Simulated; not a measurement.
Zinc-blende HgS (metastable phase) was calculated with r²SCAN-D4 (plane waves, PAW).

Settings: plane-wave cutoff 560 eV, 10×10×10 k mesh, Fermi–Dirac smearing 0.01 eV, scalar-relativistic PAW data made under PBE.

A third-order Birch–Murnaghan fit to the energies gives V0 = 25.745 Å³/atom, B0 = 60.7 GPa, B′ = 4.8.

```csv
V (Å³/atom),P (GPa)
24.201,4.35
24.716,2.73
25.231,(withheld)
25.746,0.00
26.261,(withheld)
26.776,(withheld)
27.291,(withheld)
```

Q: Estimate the withheld pressures from this fit; the answers are the runs' own values.

A: 
- 25.231, P (GPa): 1.28
- 26.261, P (GPa): -1.15
- 26.776, P (GPa): -2.17
- 27.291, P (GPa): -3.07

The formula P = (3/2) B0 (x^(7/3) − x^(5/3)) [1 + (3/4)(B′ − 4)(x^(2/3) − 1)] with x = V0/V meets the computed pressures within 0.01 GPa when these rounded values are put in.

Measured, for comparison: equilibrium volume per atom 24.91 Å³/atom (295 K, no zero-point or thermal correction; as tabulated in Cardona et al. (2009), arXiv:0908.2634). Computed (rounded) less measured: equilibrium volume per atom +3.3 %.

Spin–orbit coupling is not included; it can open a gap where bands touch, and shift volumes and moduli.

Static lattice: no zero-point or thermal effects.
